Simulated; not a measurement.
# BNH2 (triplet): wB97M-V, B2PLYP, RPA-PBE over vertical spin and charge gaps and displaced geometries, cc-pVDZ

How well do these functionals follow the top wave-function level for BNH2 (triplet) over vertical spin and charge gaps and displaced geometries?

Method: cc-pVDZ, all electrons in the functionals, frozen cores in the correlation of double hybrids and RPA; program: unnamed code, Gaussian basis.

The runs, in order: wB97M-V, B2PLYP, RPA-PBE, at charge 0, triplet; charge 0, singlet; charge 0, quintet; charge 1, doublet; charge 1, quartet; displaced geometry v1; displaced geometry v2.

24 further runs of the same task are left out: 3 for a known fault of the program, 11 that didn't finish, 10 set aside as unsound or not needed. Runs told in other sessions of the task aren't counted.

## (1) The geometry

The geometry is a PBE0/def2-TZVP stationary point (not a proven minimum).

4 atoms, charge 0, spin multiplicity 3.

Atoms are counted from 1 here; the program's logs count them from 0.

Bond lengths: B1–N2 1.367 Å, N2–H3 1.012 Å, N2–H4 1.012 Å. Angles: B1–N2–H3 123.8°, B1–N2–H4 123.8°, H3–N2–H4 112.4°.

Geometry (Å):

```xyz
4

B     0.0000    0.0000    0.8588
N     0.0000    0.0000   -0.5086
H     0.0000   -0.8409   -1.0720
H     0.0000    0.8409   -1.0720
```

No dispersion term is added; wB97M-V holds VV10 nonlocal correlation.

The geometry shown and the zero of energy belong to the point charge 0, triplet. The yardstick, UCCSDT(Q), and other wave-function levels (R restricted, U unrestricted, valence and pair active spaces) come from earlier runs.

## (2) wB97M-V, charge 0, triplet

in.yaml reads:

```yaml
crystal:
  periodic: [false, false, false]
  atoms:
    - {symbol: B, position_ang: [0.000000, 0.000000, 0.858848]}
    - {symbol: N, position_ang: [0.000000, 0.000000, -0.508608]}
    - {symbol: H, position_ang: [0.000000, -0.840950, -1.072031]}
    - {symbol: H, position_ang: [0.000000, 0.840950, -1.072031]}
basis:
  gaussian: {orbitals: cc-pVDZ}
magnetization: {spin_polarized: true, initial_magnetization: 2}
hamiltonian: {xc: {name: wB97M-V}}
output: {forces: true, orbitals: {seedname: orbitals}}
```

Launch:

```bash
$ dft run in.yaml --threads 1 --pin off --events-out ev --progress --plain --max-ram 2393MiB
```

Standard output, cut to the lines that bear on the results:

```text
Functional definition: wB97M-V
  name "wB97M-V"
  cite "Mardirossian & Head-Gordon, J. Chem. Phys. 144, 214110 (2016) doi:10.1063/1.4952647"
  cite "Becke, J. Chem. Phys. 107, 8554 (1997) doi:10.1063/1.475007"
  cite "Vydrov & Van Voorhis, J. Chem. Phys. 133, 244103 (2010) doi:10.1063/1.3521275"
  # Of w^i u^j: cxij and so on, Table III.
[...]
  gx(w, u) = 1 - cx + cx01*u + cx10*w
  gss(w, u) = css00 + css04*u^4 + css10*w + css20*w^2 + css43*w^4*u^3
  gos(w, u) = cos00 + cos10*w + (cos20 + cos21*u)*w^2 + (cos60 + cos61*u)*w^6
[...]
      + integral(e_c_pw_mod_opposite_spin*gos(b97_w_opposite, b97_u_opposite)) + vv10(b, c)
355 factors; integrals over basis functions are off by at most 1.3e-3 eV
116 factors; integrals over basis functions are off by at most 4.3e-6 eV
[...]
mean field -2194.00753535 eV, -80.6282897725 hartree, gradient 4.3e-5 eV, S^2 2.009148; 0 other end points of the search recorded, 0 dependent functions left out
[...]
reference -2194.00756417 eV, -80.6282908316 hartree; 8, 6 occupied and 30, 32 virtual orbitals, 355 factors
Total energy: -2194.00756417 eV, -80.6282908316 hartree
Atom 0 at     0.000000     0.000000     0.858848 Å, force    -0.000000     0.000000     0.184811 eV/Å
Atom 1 at     0.000000     0.000000    -0.508608 Å, force    -0.000000     0.000000     0.172209 eV/Å
Atom 2 at     0.000000    -0.840950    -1.072031 Å, force    -0.000000    -0.246573    -0.178510 eV/Å
Atom 3 at     0.000000     0.840950    -1.072031 Å, force     0.000000     0.246573    -0.178510 eV/Å
Dipole moment:    -0.000000     0.000000    -0.440136 e Å
```

Run time: 3.2 s. Hardware: 1 thread of Arm Neoverse V1, shared host.

From the report: ⟨S²⟩ of the determinant 2.009 (pure triplet: 2.00).

## (3) wB97M-V, charge 0, singlet

Edit in.yaml of step 2 so:

```diff
@@ -9,4 +9,4 @@
   gaussian: {orbitals: cc-pVDZ}
-magnetization: {spin_polarized: true, initial_magnetization: 2}
+magnetization: {spin_polarized: true, initial_magnetization: 0}
 hamiltonian: {xc: {name: wB97M-V}}
-output: {forces: true, orbitals: {seedname: orbitals}}
+output: {orbitals: {seedname: orbitals}}
```

Launched as before.

Standard output, cut to the lines that bear on the results:

```text
Functional definition: wB97M-V
  name "wB97M-V"
  cite "Mardirossian & Head-Gordon, J. Chem. Phys. 144, 214110 (2016) doi:10.1063/1.4952647"
  cite "Becke, J. Chem. Phys. 107, 8554 (1997) doi:10.1063/1.475007"
  cite "Vydrov & Van Voorhis, J. Chem. Phys. 133, 244103 (2010) doi:10.1063/1.3521275"
  # Of w^i u^j: cxij and so on, Table III.
[...]
  gx(w, u) = 1 - cx + cx01*u + cx10*w
  gss(w, u) = css00 + css04*u^4 + css10*w + css20*w^2 + css43*w^4*u^3
  gos(w, u) = cos00 + cos10*w + (cos20 + cos21*u)*w^2 + (cos60 + cos61*u)*w^6
[...]
      + integral(e_c_pw_mod_opposite_spin*gos(b97_w_opposite, b97_u_opposite)) + vv10(b, c)
355 factors; integrals over basis functions are off by at most 1.3e-3 eV
116 factors; integrals over basis functions are off by at most 4.3e-6 eV
[...]
mean field -2196.18189209 eV, -80.7081959089 hartree, gradient 6.2e-5 eV, S^2 0.000000; 0 other end points of the search recorded, 0 dependent functions left out
reference -2196.18192073 eV, -80.7081969614 hartree; 7, 7 occupied and 31, 31 virtual orbitals, 355 factors
Total energy: -2196.18192073 eV, -80.7081969614 hartree
```

It took 2.3 s on 1 thread of Arm Neoverse V1, shared host.

From the report: ⟨S²⟩ of the determinant 0.000 (pure singlet: 0.00).

From charge 0, triplet: -50.1 kcal/mol.

## (4) wB97M-V, charge 0, quintet

Edit in.yaml of step 3 so:

```diff
@@ -9,4 +9,4 @@
   gaussian: {orbitals: cc-pVDZ}
-magnetization: {spin_polarized: true, initial_magnetization: 0}
+magnetization: {spin_polarized: true, initial_magnetization: 4}
 hamiltonian: {xc: {name: wB97M-V}}
-output: {orbitals: {seedname: orbitals}}
+output: {forces: true, orbitals: {seedname: orbitals}}
```

Launched as before.

Standard output, cut to the lines that bear on the results:

```text
Functional definition: wB97M-V
  name "wB97M-V"
  cite "Mardirossian & Head-Gordon, J. Chem. Phys. 144, 214110 (2016) doi:10.1063/1.4952647"
  cite "Becke, J. Chem. Phys. 107, 8554 (1997) doi:10.1063/1.475007"
  cite "Vydrov & Van Voorhis, J. Chem. Phys. 133, 244103 (2010) doi:10.1063/1.3521275"
  # Of w^i u^j: cxij and so on, Table III.
[...]
  gx(w, u) = 1 - cx + cx01*u + cx10*w
  gss(w, u) = css00 + css04*u^4 + css10*w + css20*w^2 + css43*w^4*u^3
  gos(w, u) = cos00 + cos10*w + (cos20 + cos21*u)*w^2 + (cos60 + cos61*u)*w^6
[...]
      + integral(e_c_pw_mod_opposite_spin*gos(b97_w_opposite, b97_u_opposite)) + vv10(b, c)
355 factors; integrals over basis functions are off by at most 1.3e-3 eV
116 factors; integrals over basis functions are off by at most 4.3e-6 eV
[...]
mean field -2187.82630155 eV, -80.4011336202 hartree, gradient 7.6e-5 eV, S^2 6.001888; 0 other end points of the search recorded, 0 dependent functions left out
[...]
reference -2187.82632988 eV, -80.4011346612 hartree; 9, 5 occupied and 29, 33 virtual orbitals, 355 factors
Total energy: -2187.82632988 eV, -80.4011346612 hartree
Atom 0 at     0.000000     0.000000     0.858848 Å, force     0.000000    -0.000000     8.510999 eV/Å
Atom 1 at     0.000000     0.000000    -0.508608 Å, force    -0.000000     0.000000    -7.000395 eV/Å
Atom 2 at     0.000000    -0.840950    -1.072031 Å, force    -0.000000    -0.654006    -0.755302 eV/Å
Atom 3 at     0.000000     0.840950    -1.072031 Å, force     0.000000     0.654006    -0.755302 eV/Å
Dipole moment:    -0.000000     0.000000    -1.169071 e Å
```

Run time: 3.2 s. Hardware: 1 thread of Arm Neoverse V1, shared host.

From the report: ⟨S²⟩ of the determinant 6.002 (pure quintet: 6.00).

From charge 0, triplet: +142.5 kcal/mol.

## (5) wB97M-V, charge 1, doublet

Edit in.yaml of step 4 so:

```diff
@@ -9,4 +9,5 @@
   gaussian: {orbitals: cc-pVDZ}
-magnetization: {spin_polarized: true, initial_magnetization: 4}
+total_charge: 1
+magnetization: {spin_polarized: true, initial_magnetization: 1}
 hamiltonian: {xc: {name: wB97M-V}}
-output: {forces: true, orbitals: {seedname: orbitals}}
+output: {orbitals: {seedname: orbitals}}
```

The command is unchanged.

Standard output, cut to the lines that bear on the results:

```text
Functional definition: wB97M-V
  name "wB97M-V"
  cite "Mardirossian & Head-Gordon, J. Chem. Phys. 144, 214110 (2016) doi:10.1063/1.4952647"
  cite "Becke, J. Chem. Phys. 107, 8554 (1997) doi:10.1063/1.475007"
  cite "Vydrov & Van Voorhis, J. Chem. Phys. 133, 244103 (2010) doi:10.1063/1.3521275"
  # Of w^i u^j: cxij and so on, Table III.
[...]
  gx(w, u) = 1 - cx + cx01*u + cx10*w
  gss(w, u) = css00 + css04*u^4 + css10*w + css20*w^2 + css43*w^4*u^3
  gos(w, u) = cos00 + cos10*w + (cos20 + cos21*u)*w^2 + (cos60 + cos61*u)*w^6
[...]
      + integral(e_c_pw_mod_opposite_spin*gos(b97_w_opposite, b97_u_opposite)) + vv10(b, c)
355 factors; integrals over basis functions are off by at most 1.3e-3 eV
116 factors; integrals over basis functions are off by at most 4.3e-6 eV
[...]
mean field -2187.22992382 eV, -80.3792171426 hartree, gradient 4.4e-5 eV, S^2 0.756244; 0 other end points of the search recorded, 0 dependent functions left out
reference -2187.22995315 eV, -80.3792182204 hartree; 7, 6 occupied and 31, 32 virtual orbitals, 355 factors
Total energy: -2187.22995315 eV, -80.3792182204 hartree
```

It took 2.3 s on 1 thread of Arm Neoverse V1, shared host.

From the report: ⟨S²⟩ of the determinant 0.756 (pure doublet: 0.75).

From charge 0, triplet: +156.3 kcal/mol.

## (6) wB97M-V, charge 1, quartet

Edit in.yaml of step 5 so:

```diff
@@ -10,3 +10,3 @@
 total_charge: 1
-magnetization: {spin_polarized: true, initial_magnetization: 1}
+magnetization: {spin_polarized: true, initial_magnetization: 3}
 hamiltonian: {xc: {name: wB97M-V}}
```

Launched as before.

Standard output, cut to the lines that bear on the results:

```text
Functional definition: wB97M-V
  name "wB97M-V"
  cite "Mardirossian & Head-Gordon, J. Chem. Phys. 144, 214110 (2016) doi:10.1063/1.4952647"
  cite "Becke, J. Chem. Phys. 107, 8554 (1997) doi:10.1063/1.475007"
  cite "Vydrov & Van Voorhis, J. Chem. Phys. 133, 244103 (2010) doi:10.1063/1.3521275"
  # Of w^i u^j: cxij and so on, Table III.
[...]
  gx(w, u) = 1 - cx + cx01*u + cx10*w
  gss(w, u) = css00 + css04*u^4 + css10*w + css20*w^2 + css43*w^4*u^3
  gos(w, u) = cos00 + cos10*w + (cos20 + cos21*u)*w^2 + (cos60 + cos61*u)*w^6
[...]
      + integral(e_c_pw_mod_opposite_spin*gos(b97_w_opposite, b97_u_opposite)) + vv10(b, c)
355 factors; integrals over basis functions are off by at most 1.3e-3 eV
116 factors; integrals over basis functions are off by at most 4.3e-6 eV
[...]
mean field -2182.48604207 eV, -80.2048827040 hartree, gradient 3.0e-5 eV, S^2 3.751460; 1 other end points of the search recorded, 0 dependent functions left out
reference -2182.48607051 eV, -80.2048837490 hartree; 8, 5 occupied and 30, 33 virtual orbitals, 355 factors
Total energy: -2182.48607051 eV, -80.2048837490 hartree
```

It took 3.5 s on 1 thread of Arm Neoverse V1, shared host.

From the report: ⟨S²⟩ of the determinant 3.751 (pure quartet: 3.75).

From charge 0, triplet: +265.7 kcal/mol.

## (7) wB97M-V, displaced geometry v1

in.yaml reads:

```yaml
crystal:
  periodic: [false, false, false]
  atoms:
    - {symbol: B, position_ang: [0.000755, 0.007543, 0.867589]}
    - {symbol: N, position_ang: [-0.000078, -0.008600, -0.511020]}
    - {symbol: H, position_ang: [0.047886, -0.790240, -1.117056]}
    - {symbol: H, position_ang: [-0.054891, 0.828846, -1.087253]}
basis:
  gaussian: {orbitals: cc-pVDZ}
magnetization: {spin_polarized: true, initial_magnetization: 2}
hamiltonian: {xc: {name: wB97M-V}}
output: {forces: true, orbitals: {seedname: orbitals}}
```

Launched as before.

Standard output, cut to the lines that bear on the results:

```text
Functional definition: wB97M-V
  name "wB97M-V"
  cite "Mardirossian & Head-Gordon, J. Chem. Phys. 144, 214110 (2016) doi:10.1063/1.4952647"
  cite "Becke, J. Chem. Phys. 107, 8554 (1997) doi:10.1063/1.475007"
  cite "Vydrov & Van Voorhis, J. Chem. Phys. 133, 244103 (2010) doi:10.1063/1.3521275"
  # Of w^i u^j: cxij and so on, Table III.
[...]
  gx(w, u) = 1 - cx + cx01*u + cx10*w
  gss(w, u) = css00 + css04*u^4 + css10*w + css20*w^2 + css43*w^4*u^3
  gos(w, u) = cos00 + cos10*w + (cos20 + cos21*u)*w^2 + (cos60 + cos61*u)*w^6
[...]
      + integral(e_c_pw_mod_opposite_spin*gos(b97_w_opposite, b97_u_opposite)) + vv10(b, c)
354 factors; integrals over basis functions are off by at most 1.3e-3 eV
116 factors; integrals over basis functions are off by at most 5.0e-6 eV
[...]
mean field -2193.96980905 eV, -80.6269033564 hartree, gradient 5.4e-5 eV, S^2 2.009399; 0 other end points of the search recorded, 0 dependent functions left out
[...]
reference -2193.96983790 eV, -80.6269044165 hartree; 8, 6 occupied and 30, 32 virtual orbitals, 354 factors
Total energy: -2193.96983790 eV, -80.6269044165 hartree
Atom 0 at     0.000755     0.007543     0.867589 Å, force     0.009478    -0.149047    -0.442376 eV/Å
Atom 1 at    -0.000078    -0.008600    -0.511020 Å, force    -0.081279     1.271035     0.763415 eV/Å
Atom 2 at     0.047886    -0.790240    -1.117056 Å, force     0.088704    -1.407936    -0.468781 eV/Å
Atom 3 at    -0.054891     0.828846    -1.087253 Å, force    -0.016903     0.285947     0.147742 eV/Å
Dipole moment:    -0.001564     0.007850    -0.438746 e Å
```

Run time: 3.2 s. Hardware: 1 thread of Arm Neoverse V1, shared host.

From the report: ⟨S²⟩ of the determinant 2.009 (pure triplet: 2.00).

From charge 0, triplet: +0.9 kcal/mol.

## (8) wB97M-V, displaced geometry v2

in.yaml reads:

```yaml
crystal:
  periodic: [false, false, false]
  atoms:
    - {symbol: B, position_ang: [0.089570, -0.000488, 0.851856]}
    - {symbol: N, position_ang: [-0.075304, 0.007886, -0.504007]}
    - {symbol: H, position_ang: [0.001316, -0.865488, -1.075610]}
    - {symbol: H, position_ang: [0.084425, 0.761142, -1.057396]}
basis:
  gaussian: {orbitals: cc-pVDZ}
magnetization: {spin_polarized: true, initial_magnetization: 2}
hamiltonian: {xc: {name: wB97M-V}}
output: {orbitals: {seedname: orbitals}}
```

Same command.

Standard output, cut to the lines that bear on the results:

```text
Functional definition: wB97M-V
  name "wB97M-V"
  cite "Mardirossian & Head-Gordon, J. Chem. Phys. 144, 214110 (2016) doi:10.1063/1.4952647"
  cite "Becke, J. Chem. Phys. 107, 8554 (1997) doi:10.1063/1.475007"
  cite "Vydrov & Van Voorhis, J. Chem. Phys. 133, 244103 (2010) doi:10.1063/1.3521275"
  # Of w^i u^j: cxij and so on, Table III.
[...]
  gx(w, u) = 1 - cx + cx01*u + cx10*w
  gss(w, u) = css00 + css04*u^4 + css10*w + css20*w^2 + css43*w^4*u^3
  gos(w, u) = cos00 + cos10*w + (cos20 + cos21*u)*w^2 + (cos60 + cos61*u)*w^6
[...]
      + integral(e_c_pw_mod_opposite_spin*gos(b97_w_opposite, b97_u_opposite)) + vv10(b, c)
354 factors; integrals over basis functions are off by at most 1.3e-3 eV
116 factors; integrals over basis functions are off by at most 4.6e-6 eV
[...]
mean field -2193.82367732 eV, -80.6215331143 hartree, gradient 5.6e-5 eV, S^2 2.008743; 0 other end points of the search recorded, 0 dependent functions left out
reference -2193.82370609 eV, -80.6215341717 hartree; 8, 6 occupied and 30, 32 virtual orbitals, 354 factors
Total energy: -2193.82370609 eV, -80.6215341717 hartree
```

Run time: 2.8 s. Hardware: 1 thread of Arm Neoverse V1, shared host.

From the report: ⟨S²⟩ of the determinant 2.009 (pure triplet: 2.00).

From charge 0, triplet: +4.2 kcal/mol.

## (9) B2PLYP, charge 0, triplet

in.yaml reads:

```yaml
crystal:
  periodic: [false, false, false]
  atoms:
    - {symbol: B, position_ang: [0.000000, 0.000000, 0.858848]}
    - {symbol: N, position_ang: [0.000000, 0.000000, -0.508608]}
    - {symbol: H, position_ang: [0.000000, -0.840950, -1.072031]}
    - {symbol: H, position_ang: [0.000000, 0.840950, -1.072031]}
basis:
  gaussian: {orbitals: cc-pVDZ}
magnetization: {spin_polarized: true, initial_magnetization: 2}
hamiltonian: {xc: {name: B2PLYP}}
correlation: {electrons: outside_noble_gas}
```

Launched as before.

Standard output, cut to the lines that bear on the results:

```text
Functional definition: B2PLYP
  name "B2PLYP"
  cite "Grimme, J. Chem. Phys. 124, 034108 (2006) doi:10.1063/1.2148954"
  cite "Becke, Phys. Rev. A 38, 3098 (1988) doi:10.1103/PhysRevA.38.3098"
  cite "Lee, Yang & Parr, Phys. Rev. B 37, 785 (1988) doi:10.1103/PhysRevB.37.785"
[...]
355 factors; integrals over basis functions are off by at most 1.3e-3 eV
[...]
mean field -2190.90961997 eV, -80.5144434821 hartree, gradient 9.5e-6 eV, S^2 2.008924; 0 other end points of the search recorded, 0 dependent functions left out
2 core orbitals not correlated: weight in the atoms' cores, before any rotation towards them, 1.000 or more for the frozen orbitals, at most 0.000 for the correlated occupied ones
reference -2190.90973495 eV, -80.5144477073 hartree; 6, 4 occupied and 30, 32 virtual orbitals, 355 factors
second order -7.09404134 eV of doubles, -0.00000000 eV of singles
Total energy: -2192.82512611 eV, -80.5848370342 hartree
```

It took 0.84 s on 1 thread of Arm Neoverse V1, shared host.

From the report: ⟨S²⟩ of the determinant 2.009 (pure triplet: 2.00).

## (10) B2PLYP, charge 0, singlet

Edit in.yaml of step 9 so:

```diff
@@ -9,3 +9,3 @@
   gaussian: {orbitals: cc-pVDZ}
-magnetization: {spin_polarized: true, initial_magnetization: 2}
+magnetization: {spin_polarized: true, initial_magnetization: 0}
 hamiltonian: {xc: {name: B2PLYP}}
```

Launched as before.

Standard output, cut to the lines that bear on the results:

```text
Functional definition: B2PLYP
  name "B2PLYP"
  cite "Grimme, J. Chem. Phys. 124, 034108 (2006) doi:10.1063/1.2148954"
  cite "Becke, Phys. Rev. A 38, 3098 (1988) doi:10.1103/PhysRevA.38.3098"
  cite "Lee, Yang & Parr, Phys. Rev. B 37, 785 (1988) doi:10.1103/PhysRevB.37.785"
[...]
355 factors; integrals over basis functions are off by at most 1.3e-3 eV
[...]
mean field -2192.60476780 eV, -80.5767390159 hartree, gradient 2.6e-6 eV, S^2 0.000000; 2 other end points of the search recorded, 0 dependent functions left out
2 core orbitals not correlated: weight in the atoms' cores, before any rotation towards them, 1.000 or more for the frozen orbitals, at most 0.000 for the correlated occupied ones
reference -2192.60487714 eV, -80.5767430340 hartree; 5, 5 occupied and 31, 31 virtual orbitals, 355 factors
second order -7.79553353 eV of doubles, -0.00000000 eV of singles
Total energy: -2194.70967120 eV, -80.6540927889 hartree
```

Wall time 1.5 s (1 thread of Arm Neoverse V1, shared host).

From the report: ⟨S²⟩ of the determinant 0.000 (pure singlet: 0.00).

From charge 0, triplet: -43.5 kcal/mol.

## (11) B2PLYP, charge 0, quintet

Edit in.yaml of step 10 so:

```diff
@@ -9,3 +9,3 @@
   gaussian: {orbitals: cc-pVDZ}
-magnetization: {spin_polarized: true, initial_magnetization: 0}
+magnetization: {spin_polarized: true, initial_magnetization: 4}
 hamiltonian: {xc: {name: B2PLYP}}
```

Launched as before.

Standard output, cut to the lines that bear on the results:

```text
Functional definition: B2PLYP
  name "B2PLYP"
  cite "Grimme, J. Chem. Phys. 124, 034108 (2006) doi:10.1063/1.2148954"
  cite "Becke, Phys. Rev. A 38, 3098 (1988) doi:10.1103/PhysRevA.38.3098"
  cite "Lee, Yang & Parr, Phys. Rev. B 37, 785 (1988) doi:10.1103/PhysRevB.37.785"
[...]
355 factors; integrals over basis functions are off by at most 1.3e-3 eV
[...]
mean field -2185.19392835 eV, -80.3043956891 hartree, gradient 2.1e-6 eV, S^2 6.003140; 0 other end points of the search recorded, 0 dependent functions left out
2 core orbitals not correlated: weight in the atoms' cores, before any rotation towards them, 1.000 or more for the frozen orbitals, at most 0.000 for the correlated occupied ones
reference -2185.19404530 eV, -80.3043999871 hartree; 7, 3 occupied and 29, 33 virtual orbitals, 355 factors
second order -5.51443719 eV of doubles, -0.00000000 eV of singles
Total energy: -2186.68294334 eV, -80.3591159809 hartree
```

Wall time 0.81 s (1 thread of Arm Neoverse V1, shared host).

From the report: ⟨S²⟩ of the determinant 6.003 (pure quintet: 6.00).

From charge 0, triplet: +141.6 kcal/mol.

## (12) B2PLYP, charge 1, doublet

Edit in.yaml of step 11 so:

```diff
@@ -9,3 +9,4 @@
   gaussian: {orbitals: cc-pVDZ}
-magnetization: {spin_polarized: true, initial_magnetization: 4}
+total_charge: 1
+magnetization: {spin_polarized: true, initial_magnetization: 1}
 hamiltonian: {xc: {name: B2PLYP}}
```

The command is unchanged.

Standard output, cut to the lines that bear on the results:

```text
Functional definition: B2PLYP
  name "B2PLYP"
  cite "Grimme, J. Chem. Phys. 124, 034108 (2006) doi:10.1063/1.2148954"
  cite "Becke, Phys. Rev. A 38, 3098 (1988) doi:10.1103/PhysRevA.38.3098"
  cite "Lee, Yang & Parr, Phys. Rev. B 37, 785 (1988) doi:10.1103/PhysRevB.37.785"
[...]
355 factors; integrals over basis functions are off by at most 1.3e-3 eV
[...]
mean field -2184.12586822 eV, -80.2651452033 hartree, gradient 4.1e-7 eV, S^2 0.759443; 1 other end points of the search recorded, 0 dependent functions left out
2 core orbitals not correlated: weight in the atoms' cores, before any rotation towards them, 1.000 or more for the frozen orbitals, at most 0.000 for the correlated occupied ones
reference -2184.12597430 eV, -80.2651491018 hartree; 5, 4 occupied and 31, 32 virtual orbitals, 355 factors
second order -6.93482110 eV of doubles, -0.00000000 eV of singles
Total energy: -2185.99837600 eV, -80.3339585950 hartree
```

Wall time 1.2 s (1 thread of Arm Neoverse V1, shared host).

From the report: ⟨S²⟩ of the determinant 0.759 (pure doublet: 0.75).

From charge 0, triplet: +157.4 kcal/mol.

(Continued in part 2 of 2.)
